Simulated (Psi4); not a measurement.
# C2H4F2 (1,1-difluoroethane) at HSE06/6-311+G(d,p)

What is the energy change on altering one bond length of C2H4F2 (1,1-difluoroethane) at HSE06/6-311+G**? 

The calculation is run with Psi4 1.11.

**What was measured.**

From NIST CCCBDB, for the gas: dipole moment 2.27 D.

The results are compared with them further down.

### Step 1. The molecule

C2H4F2: 8 atoms, total charge 0, spin state singlet. SMILES: `CC(F)F`. Geometry: relaxed at PBE0-D4/def2-TZVP.

Bond lengths: C1–C2 1.497 Å, C2–F3 1.361 Å, C2–F4 1.361 Å, C1–H5 1.091 Å, C1–H6 1.091 Å, C1–H7 1.090 Å, C2–H8 1.095 Å. Some angles: C1–C2–F3 110.3°, C1–C2–F4 110.3°, F3–C2–F4 107.0°, C1–C2–H8 114.0°, F3–C2–H8 107.5°, F4–C2–H8 107.5°, C2–C1–H5 109.4°, C2–C1–H6 109.9°, C2–C1–H7 109.9°, H5–C1–H6 109.3°.

### Step 2. A single-point energy at HSE06/6-311+G(d,p)

The input, input.inp:

```
memory 1600 MB

molecule system {
  0 1
  C
  C 1 r2
  F 2 r3 1 a3
  F 2 r4 3 a4 1 d4
  H 1 r5 2 a5 3 d5
  H 1 r6 5 a6 2 d6
  H 1 r7 6 a7 5 d7
  H 2 r8 3 a8 4 d8

  r2 = 1.497153
  r3 = 1.360582
  a3 = 110.30092
  r4 = 1.36068
  a4 = 107.00015
  d4 = 119.98769
  r5 = 1.090884
  a5 = 109.42449
  d5 = 58.94409
  r6 = 1.090536
  a6 = 109.31004
  d6 = 120.3418
  r7 = 1.090462
  a7 = 109.05813
  d7 = -119.46849
  r8 = 1.095098
  a8 = 107.46292
  d8 = 115.15348
  symmetry c1
}

set {
  basis                6-311+G**
  reference            rks
  puream               true
  e_convergence        1e-09
  d_convergence        1e-08
  scf_type             pk
  dft_radial_points    99
  dft_spherical_points 590
}

result, w = energy('hse06', return_wfn=True)
oeprop(w, 'MULLIKEN_CHARGES', 'MAYER_INDICES', 'WIBERG_LOWDIN_INDICES')
```

The run is started by

```bash
$ psi4 input.inp input.out -n 1
```

input.out:

```text
[...]
  Running in c1 symmetry.
[...]
  Nuclear repulsion =  132.710588989143417
[...]
  Multiplicity = 1
[...]
  Nalpha       = 17
  Nbeta        = 17
[...]
    Number of basis functions: 112
[...]
   @RKS iter   1:  -277.90155828324083   -2.32976e-01   6.42330e-03 ADIIS/DIIS
[...]
   @RKS iter  11:  -278.13567726941483   -1.76215e-12   5.82938e-09 DIIS
[...]
    Orbital Energies [Eh]
    ---------------------
    Doubly Occupied:
       1A    -24.761728     2A    -24.761694     3A    -10.371529
       4A    -10.220118     5A     -1.275350     6A     -1.215105
       7A     -0.790934     8A     -0.661471     9A     -0.562967
      10A     -0.555369    11A     -0.513044    12A     -0.442182
      13A     -0.427083    14A     -0.416680    15A     -0.400980
      16A     -0.394710    17A     -0.344200
[...]
  @RKS Final Energy:  -278.13567726941483
   => Energetics <=
    Nuclear Repulsion Energy =            132.7105889891434174
    One-Electron Energy =                -647.0527651473985316
    Two-Electron Energy =                 261.7949078873016333
    DFT Exchange-Correlation Energy =     -25.5884089984613219
    Empirical Dispersion Energy =           0.0000000000000000
    VV10 Nonlocal Energy =                  0.0000000000000000
    Total Energy =                       -278.1356772694148276
[...]
 Multipole Moments:
 ------------------------------------------------------------------------------------
     Multipole            Electronic (a.u.)      Nuclear  (a.u.)        Total (a.u.)
 ------------------------------------------------------------------------------------
 L = 1.  Multiply by 2.5417464519 to convert [e a0] to [Debye]
 Dipole X            :         -1.8672362            2.4446374            0.5774013
 Dipole Y            :         -1.1222717            1.4691271            0.3468554
 Dipole Z            :          4.9052230           -5.5703105           -0.6650875
 Magnitude           :                                                    0.9465951
[...]
  Mulliken Charges: (a.u.)
   Center  Symbol    Alpha    Beta     Spin     Total
       1     C     3.22901  3.22901  0.00000 -0.45802
       2     C     2.98969  2.98969  0.00000  0.02061
       3     F     4.56956  4.56956  0.00000 -0.13912
       4     F     4.56961  4.56961  0.00000 -0.13922
       5     H     0.40633  0.40633  0.00000  0.18733
       6     H     0.41041  0.41041  0.00000  0.17919
       7     H     0.41039  0.41039  0.00000  0.17921
       8     H     0.41499  0.41499  0.00000  0.17001
   Total alpha = 17.00000, Total beta = 17.00000, Total charge =  0.00000
[...]
```

Run time: 42 s. Hardware: 1 thread of Intel Xeon Platinum 8488C (Sapphire Rapids), shared host; peak memory 0.8 GiB.

### Step 3. The distorted shape, same level

The input, c2h4f2.py:

```python
import psi4

psi4.set_memory('1600 MB')
psi4.set_num_threads(1)
psi4.core.set_output_file('c2h4f2.out', False)

geom = psi4.geometry("""
C      0.480309     0.986682    -0.145536
C      0.425009    -0.509118    -0.177036
F      1.402509    -1.034318     0.610264
F      0.645209    -0.963018    -1.440736
H      1.458409     1.320982    -0.494236
H      0.319809     1.341882     0.872964
H     -0.293991     1.399682    -0.792836
H     -1.006100    -1.136400     0.329500
units angstrom
symmetry c1
no_reorient
no_com
""")

psi4.set_options({
    'puream': True,
    'e_convergence': 1e-09,
    'd_convergence': 1e-08,
    'scf_type': 'pk',
    'dft_radial_points': 99,
    'dft_spherical_points': 590,
})

e_tot = psi4.energy('hse06/6-311+G**', molecule=geom)
print('E =', round(e_tot, 9))
```

The run is started by

```bash
$ python c2h4f2.py
```

c2h4f2.out:

```text
[...]
  Running in c1 symmetry.
[...]
  Nuclear repulsion =  130.551355021501649
[...]
  Multiplicity = 1
[...]
  Nalpha       = 17
  Nbeta        = 17
[...]
    Number of basis functions: 112
[...]
   @RKS iter   1:  -277.80082117014689   -2.81884e-01   6.66684e-03 ADIIS/DIIS
[...]
   @RKS iter  10:  -278.06191311417797   -3.47882e-11   8.32238e-09 DIIS
[...]
    Orbital Energies [Eh]
    ---------------------
    Doubly Occupied:
       1A    -24.777715     2A    -24.777678     3A    -10.413483
       4A    -10.229240     5A     -1.287118     6A     -1.227613
       7A     -0.792454     8A     -0.654184     9A     -0.566807
      10A     -0.531323    11A     -0.522424    12A     -0.450917
      13A     -0.433208    14A     -0.426172    15A     -0.403970
      16A     -0.399216    17A     -0.307681
[...]
  @RKS Final Energy:  -278.06191311417797
   => Energetics <=
    Nuclear Repulsion Energy =            130.5513550215016494
    One-Electron Energy =                -642.4942817242634874
    Two-Electron Energy =                 259.3545876644371333
    DFT Exchange-Correlation Energy =     -25.4735740758532820
    Empirical Dispersion Energy =           0.0000000000000000
    VV10 Nonlocal Energy =                  0.0000000000000000
    Total Energy =                       -278.0619131141779690
[...]
 Multipole Moments:
 ------------------------------------------------------------------------------------
     Multipole            Electronic (a.u.)      Nuclear  (a.u.)        Total (a.u.)
 ------------------------------------------------------------------------------------
 L = 1.  Multiply by 2.5417464519 to convert [e a0] to [Debye]
 Dipole X            :        -46.3426076           45.9949834           -0.3476242
 Dipole Y            :         23.8107011          -23.0253566            0.7853444
 Dipole Z            :         18.0974584          -17.9416041            0.1558543
 Magnitude           :                                                    0.8728683
[...]
```

Standard output:

```text
E = -278.061913114
```

Wall time 38 s (1 thread of Intel Xeon Platinum 8488C (Sapphire Rapids), shared host); peak memory 0.79 GiB.

### Step 4. What came out

Level: HSE06/6-311+G**.

| quantity | value |
| --- | --- |
| first shape: total energy | -278.13568 Eh |
| first shape: dipole moment | 2.41 D |
| first shape: HOMO energy | -9.37 eV |
| first shape: LUMO energy | 0.09 eV |
| first shape: HOMO–LUMO gap | 9.46 eV |
| distorted shape: total energy | -278.06191 Eh |
| distorted shape: dipole moment | 2.22 D |
| distorted shape: HOMO energy | -8.37 eV |
| distorted shape: LUMO energy | -1.20 eV |
| distorted shape: HOMO–LUMO gap | 7.17 eV |
| energy change with the C2–H8 bond stretched from 1.095 to 1.643 Å | 2.007 eV |

**Reading.** With the C2–H8 bond stretched from 1.095 to 1.643 Å the energy rises by 2.01 eV (46 kcal/mol). The first shape isn't relaxed at this level, so the change isn't measured from a minimum. Mulliken charges (first shape) run from -0.46 on C1 to +0.19 on H5; in a basis this large or diffuse they mean little. The measured dipole moment is 2.27 D (NIST CCCBDB); the computed value is 0.14 D (6 %) too high.
